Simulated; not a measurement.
# AlPNH (triplet): correlated methods under varied settings at a displaced geometry (v2)

What do other methods and options give for AlPNH (triplet) at this geometry, and how long do they take?

Computed with an electronic-structure code, Gaussian basis. Level: the settings change from run to run.

29 further runs of the same task are left out: 10 for a known fault of the program, 9 that didn't finish, 10 set aside as unsound or not needed.

## 1. What is computed

The geometry is a PBE0/def2-TZVP stationary point (not a proven minimum) with its atoms shifted at random (size 0.100 Å).

4 atoms, charge 0, spin multiplicity 3.

Atoms are counted from 1 here; the program's logs count them from 0.

Bond lengths: N1–Al2 1.627 Å, N1–H4 1.023 Å, Al2–P3 2.270 Å. Angles: Al2–N1–H4 172.6°, N1–Al2–P3 172.2°.

## 2. BCCD on ROHF/cc-pVDZ

The input, in.yaml:

```yaml
crystal:
  periodic: [false, false, false]
  atoms:
    - {symbol: N, position_ang: [0.064568, 0.023749, 1.121179]}
    - {symbol: Al, position_ang: [-0.100306, 0.032123, -0.497233]}
    - {symbol: P, position_ang: [-0.023685, -0.000301, -2.765459]}
    - {symbol: H, position_ang: [0.059423, -0.055571, 2.141514]}
basis:
  gaussian: {orbitals: cc-pVDZ}
magnetization: {spin_polarized: false, initial_magnetization: 2}
correlation: {method: bccd, electrons: outside_noble_gas}
```

Run with:

```bash
$ dft run in.yaml --threads 1 --pin off --events-out ev --progress --plain --max-ram 2393MiB
```

What it wrote:

```text
Functional definition: HF
  name "HF"
  cite "Fock, Z. Phys. 61, 126 (1930) doi:10.1007/BF01340294"
  parent pbe
  exchange = exact_x
  correlation = 0
554 factors; integrals over basis functions are off by at most 1.4e-3 eV
mean field evaluation 1: about -17343.4347 eV, gradient 4.9e1 eV
mean field evaluation 2: about -17343.4374 eV, gradient 4.9e1 eV
mean field evaluation 4: about -17347.4847 eV, gradient 2.5e1 eV
mean field evaluation 8: about -17350.3459 eV, gradient 4.1e-1 eV
mean field evaluation 16: about -17343.4347 eV, gradient 4.9e1 eV
mean field evaluation 32: about -17349.9055 eV, gradient 4.2e-1 eV
mean field evaluation 64: about -17349.8429 eV, gradient 1.5e0 eV
mean field evaluation 96: about -17349.9115 eV, gradient 2.3e-3 eV
mean field evaluation 128: about -17349.9057 eV, gradient 3.3e-2 eV
mean field evaluation 160: about -17349.7295 eV, gradient 5.7e-1 eV
mean field evaluation 192: about -17348.8452 eV, gradient 9.4e0 eV
mean field evaluation 224: about -17349.3508 eV, gradient 9.9e0 eV
mean field evaluation 256: about -17347.1208 eV, gradient 5.1e0 eV
mean field evaluation 288: about -17346.7276 eV, gradient 2.8e-1 eV
mean field evaluation 320: about -17345.1337 eV, gradient 4.1e0 eV
mean field evaluation 352: about -17348.1178 eV, gradient 8.6e-1 eV
mean field evaluation 384: about -17345.2459 eV, gradient 3.7e0 eV
mean field evaluation 416: about -17349.7706 eV, gradient 1.3e0 eV
mean field evaluation 448: about -17349.7278 eV, gradient 2.3e-3 eV
mean field evaluation 480: about -17349.9115 eV, gradient 4.4e-3 eV
mean field evaluation 512: about -17349.9023 eV, gradient 1.4e-1 eV
mean field evaluation 544: about -17349.9050 eV, gradient 7.6e-2 eV
mean field evaluation 576: about -17347.3189 eV, gradient 7.0e0 eV
mean field evaluation 608: about -17349.7278 eV, gradient 2.2e-4 eV
mean field -17350.34662999 eV, -637.6134781650 hartree, gradient 3.0e-6 eV, S^2 2.000000; 11 other end points of the search recorded, 0 dependent functions left out
mean field evaluation 640: about -17350.5342 eV, gradient 2.7e-1 eV
mean field evaluation 672: about -17350.5385 eV, gradient 4.6e-2 eV
mean field evaluation 704: about -17350.5193 eV, gradient 1.1e-1 eV
mean field evaluation 736: about -17350.4756 eV, gradient 1.0e0 eV
mean field evaluation 768: about -17347.5577 eV, gradient 3.3e0 eV
mean field evaluation 800: about -17350.5409 eV, gradient 4.9e-2 eV
determinant -17350.34662999 eV, -637.6134781650 hartree, with singles and doubles -17359.58041482 eV, -637.9528134983 hartree
determinant -17349.91146506 eV, -637.5974861487 hartree, with singles and doubles -17358.91578371 eV, -637.9283887557 hartree
determinant -17349.73825250 eV, -637.5911207045 hartree, with singles and doubles -17358.27691255 eV, -637.9049106734 hartree
determinant -17349.72775497 eV, -637.5907349274 hartree, with singles and doubles -17358.26764272 eV, -637.9045700136 hartree
determinant -17349.50771119 eV, -637.5826484674 hartree, with singles and doubles -17359.39122217 eV, -637.9458607967 hartree
determinant -17348.08023401 eV, -637.5301896489 hartree, with singles and doubles -17357.30065571 eV, -637.8690338963 hartree
determinant -17348.07672209 eV, -637.5300605880 hartree, with singles and doubles -17357.29695938 eV, -637.8688980587 hartree
determinant -17350.34662999 eV, -637.6134781650 hartree, with singles and doubles -17359.59406360 eV, -637.9533150819 hartree
determinant -17349.50771119 eV, -637.5826484674 hartree, with singles and doubles -17359.52355191 eV, -637.9507238251 hartree
11 core orbitals not correlated: weight in the atoms' cores, before any rotation towards them, 1.000 or more for the frozen orbitals, at most 0.000 for the correlated occupied ones
reference -17350.34662999 eV, -637.6134781650 hartree; 8, 6 occupied and 36, 38 virtual orbitals, 554 factors
second order -8.49607198 eV of doubles, -0.08389524 eV of singles
cycle   1  -9.13610885 eV  change    1.1e-1 eV  update   4.9e-2
cycle   2  -9.19216727 eV  change   -5.6e-2 eV  update   2.0e-2
cycle   3  -9.20019687 eV  change   -8.0e-3 eV  update   7.5e-3
cycle   4  -9.19228176 eV  change    7.9e-3 eV  update   3.7e-3
cycle   5  -9.19417628 eV  change   -1.9e-3 eV  update   2.7e-3
cycle   6  -9.19412056 eV  change    5.6e-5 eV  update   1.9e-3
cycle   7  -9.19363431 eV  change    4.9e-4 eV  update   1.0e-3
cycle   8  -9.19322016 eV  change    4.1e-4 eV  update   7.6e-4
cycle   9  -9.19305610 eV  change    1.6e-4 eV  update   4.5e-4
cycle  10  -9.19294777 eV  change    1.1e-4 eV  update   2.4e-4
cycle  11  -9.19283367 eV  change    1.1e-4 eV  update   7.9e-5
cycle  12  -9.19282771 eV  change    6.0e-6 eV  update   3.7e-5
cycle  13  -9.19282603 eV  change    1.7e-6 eV  update   1.9e-5
cycle  14  -9.19281864 eV  change    7.4e-6 eV  update   9.5e-6
Total energy: -17359.53944864 eV, -637.9513080190 hartree
```

Wall time 23 s (1 thread of Arm Neoverse V2, shared host).

From the report: correlation -9.1928 eV; largest double amplitude 0.05.

## 3. CCSD on UHF/def2-mTZVP

Changes to in.yaml since step 2:

```diff
@@ -8,4 +8,4 @@
 basis:
-  gaussian: {orbitals: cc-pVDZ}
-magnetization: {spin_polarized: false, initial_magnetization: 2}
-correlation: {method: bccd, electrons: outside_noble_gas}
+  gaussian: {orbitals: def2-mTZVP, fitting: {mean_field: def2-universal-jkfit}}
+magnetization: {spin_polarized: true, initial_magnetization: 2}
+correlation: {method: ccsd, electrons: outside_noble_gas}
```

Same command.

What it wrote:

```text
Functional definition: HF
  name "HF"
  cite "Fock, Z. Phys. 61, 126 (1930) doi:10.1007/BF01340294"
  parent pbe
  exchange = exact_x
  correlation = 0
351 factors; integrals over basis functions are off by at most 4.0e-1 eV
mean field evaluation 1: about -17343.7048 eV, gradient 3.7e1 eV
mean field evaluation 2: about -17334.1792 eV, gradient 5.3e1 eV
mean field evaluation 4: about -17351.0113 eV, gradient 1.3e0 eV
mean field evaluation 8: about -17351.0611 eV, gradient 4.3e-3 eV
mean field evaluation 16: about -17351.0539 eV, gradient 2.2e-1 eV
mean field evaluation 32: about -17351.0611 eV, gradient 1.2e-4 eV
mean field evaluation 64: about -17350.8310 eV, gradient 1.8e0 eV
mean field evaluation 96: about -17350.6425 eV, gradient 1.1e0 eV
mean field evaluation 128: about -17350.6704 eV, gradient 1.1e0 eV
mean field evaluation 160: about -17350.4051 eV, gradient 2.5e-1 eV
mean field evaluation 192: about -17350.6453 eV, gradient 6.4e-1 eV
mean field evaluation 224: about -17350.6230 eV, gradient 1.1e0 eV
mean field evaluation 256: about -17349.2123 eV, gradient 1.6e0 eV
mean field evaluation 288: about -17348.9435 eV, gradient 1.1e0 eV
mean field evaluation 320: about -17348.7267 eV, gradient 1.9e-1 eV
mean field evaluation 352: about -17348.6506 eV, gradient 2.5e-4 eV
mean field -17351.06112870 eV, -637.6397355081 hartree, gradient 2.1e-6 eV, S^2 2.116142; 19 other end points of the search recorded, 0 dependent functions left out
determinant -17351.06112870 eV, -637.6397355081 hartree, with singles and doubles -17359.92390871 eV, -637.9654366659 hartree
determinant -17350.38801075 eV, -637.6149988797 hartree, with singles and doubles -17358.55815446 eV, -637.9152461233 hartree
determinant -17350.37763623 eV, -637.6146176231 hartree, with singles and doubles -17358.54832694 eV, -637.9148849685 hartree
determinant -17349.29394245 eV, -637.5747926111 hartree, with singles and doubles -17357.08409418 eV, -637.8610754069 hartree
determinant -17348.81515988 eV, -637.5571976763 hartree, with singles and doubles -17356.61488478 eV, -637.8438322794 hartree
determinant -17348.72397698 eV, -637.5538467666 hartree, with singles and doubles -17356.62418916 eV, -637.8441742092 hartree
determinant -17348.65061668 eV, -637.5511508254 hartree, with singles and doubles -17356.50138422 eV, -637.8396612107 hartree
11 core orbitals not correlated: weight in the atoms' cores, before any rotation towards them, 1.000 or more for the frozen orbitals, at most 0.000 for the correlated occupied ones
reference -17351.06112870 eV, -637.6397355081 hartree; 8, 6 occupied and 47, 49 virtual orbitals, 351 factors
second order -8.18513940 eV of doubles, -0.00000000 eV of singles
cycle   1  -8.86439525 eV  change   -1.6e-3 eV  update   3.8e-3
cycle   2  -8.86460263 eV  change   -2.1e-4 eV  update   2.6e-3
cycle   3  -8.86426235 eV  change    3.4e-4 eV  update   1.9e-3
cycle   4  -8.86673107 eV  change   -2.5e-3 eV  update   6.7e-4
cycle   5  -8.86706648 eV  change   -3.4e-4 eV  update   2.8e-4
cycle   6  -8.86713874 eV  change   -7.2e-5 eV  update   1.9e-4
cycle   7  -8.86710019 eV  change    3.9e-5 eV  update   1.1e-4
cycle   8  -8.86690995 eV  change    1.9e-4 eV  update   6.4e-5
cycle   9  -8.86685957 eV  change    5.0e-5 eV  update   2.8e-5
cycle  10  -8.86688131 eV  change   -2.2e-5 eV  update   1.7e-5
cycle  11  -8.86689072 eV  change   -9.4e-6 eV  update   9.7e-6
Total energy: -17359.92801942 eV, -637.9655877317 hartree
```

Run time: 20 s. Hardware: 1 thread of Arm Neoverse V2, shared host.

From the report: ⟨S²⟩ of the determinant 2.116 (pure triplet: 2.00); correlation -8.8669 eV; T1 0.036; largest double amplitude 0.05.

## 4. HF/cc-pVDZ

The input, in.yaml:

```yaml
crystal:
  periodic: [false, false, false]
  atoms:
    - {symbol: N, position_ang: [0.064568, 0.023749, 1.121179]}
    - {symbol: Al, position_ang: [-0.100306, 0.032123, -0.497233]}
    - {symbol: P, position_ang: [-0.023685, -0.000301, -2.765459]}
    - {symbol: H, position_ang: [0.059423, -0.055571, 2.141514]}
basis:
  gaussian: {orbitals: cc-pVDZ}
magnetization: {spin_polarized: false, initial_magnetization: 2}
hamiltonian: {xc: hf}
accuracy: high
output: {orbitals: {seedname: orbitals}}
```

Same command.

What it wrote:

```text
Functional definition: HF
  name "HF"
  cite "Fock, Z. Phys. 61, 126 (1930) doi:10.1007/BF01340294"
  parent pbe
  exchange = exact_x
  correlation = 0
1099 factors; integrals over basis functions are off by at most 3.8e-9 eV
mean field evaluation 1: about -17343.4308 eV, gradient 4.9e1 eV
mean field evaluation 2: about -17343.4369 eV, gradient 4.9e1 eV
mean field evaluation 4: about -17347.4873 eV, gradient 2.5e1 eV
mean field evaluation 8: about -17350.3452 eV, gradient 4.1e-1 eV
mean field evaluation 16: about -17350.3468 eV, gradient 2.6e-8 eV
mean field evaluation 32: about -17347.7028 eV, gradient 2.4e1 eV
mean field evaluation 64: about -17347.2877 eV, gradient 6.5e0 eV
mean field evaluation 96: about -17349.7477 eV, gradient 1.0e0 eV
mean field evaluation 128: about -17347.1640 eV, gradient 6.3e0 eV
mean field evaluation 160: about -17344.5461 eV, gradient 1.0e1 eV
mean field evaluation 192: about -17344.7435 eV, gradient 1.3e1 eV
mean field evaluation 224: about -17342.3082 eV, gradient 1.0e1 eV
mean field -17350.34675657 eV, -637.6134828167 hartree, gradient 2.5e-8 eV, S^2 2.000000; 1 other end points of the search recorded, 0 dependent functions left out
reference -17350.34675657 eV, -637.6134828167 hartree; 19, 17 occupied and 36, 38 virtual orbitals, 1099 factors
Total energy: -17350.34675657 eV, -637.6134828167 hartree
```

Run time: 2.5 s. Hardware: 1 thread of Arm Neoverse V2, shared host.

(Part 1 of 2 ends here.)
